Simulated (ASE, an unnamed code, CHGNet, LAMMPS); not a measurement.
**How well does each level of theory give the vacancy formation energy of fcc Cu?**

Reference value: 1.35 ± 0.07 eV (measured, midpoint of the printed range, monovacancy, our sources range from 1.05 to 1.35; as tabulated in Mehl and Papaconstantopoulos (1996), arXiv:mtrl-th/9602003).

**Question.** What do EAM Cu_zhou.eam.alloy, EAM u3, EMT, CHGNet 0.3.0, PBE, r²SCAN, HSE06 give, and how far is each from the reference?

**Answer.** 
```json
[
 {"level (code)": "EAM Cu_zhou.eam.alloy (LAMMPS)", "value (eV)": "1.32", "difference (eV)": "-0.030"},
 {"level (code)": "EAM u3 (LAMMPS)", "value (eV)": "1.29", "difference (eV)": "-0.060"},
 {"level (code)": "EMT (ASE)", "value (eV)": "1.22", "difference (eV)": "-0.13"},
 {"level (code)": "CHGNet 0.3.0", "value (eV)": "0.72", "difference (eV)": "-0.63"},
 {"level (code)": "PBE (unnamed code)", "value (eV)": "1.10", "difference (eV)": "-0.25"},
 {"level (code)": "r²SCAN (unnamed code)", "value (eV)": "1.18", "difference (eV)": "-0.17"},
 {"level (code)": "HSE06 (unnamed code)", "value (eV)": "1.09", "difference (eV)": "-0.26"}
]
```

Leaving aside HSE06 (doubt noted below): The levels aren't ranked against this reference (sources at odds).

Sites in the supercell: EAM Cu_zhou.eam.alloy 256, EAM u3 256, EMT 108, CHGNet 0.3.0 108, PBE 108, r²SCAN 108, HSE06 108. HSE06: the k mesh is coarse. HSE06: exact exchange on metals is sensitive to the k mesh and can open a false gap. HSE06: the run warned that the count of filled bands differs between k points. Each level is taken at its own relaxed cell. The unnamed code's density-functional and Hartree–Fock values are scalar-relativistic unless marked +SOC, with PAW data made under PBE.

Empirical potentials (EAM Cu_zhou.eam.alloy, EAM u3, EMT) are fitted to chosen data: where that held the value shown, agreement is built in, and what lay outside the fit can be far off. Machine-learned potentials (CHGNet 0.3.0) are trained on DFT data, here mostly of bulk crystals: knowing the perfect crystal doesn't ensure a good vacancy energy, and CHGNet falls well below PBE here.

Differences are worked out from the printed values.

The unnamed code is a quantum-chemistry and plane-wave program.
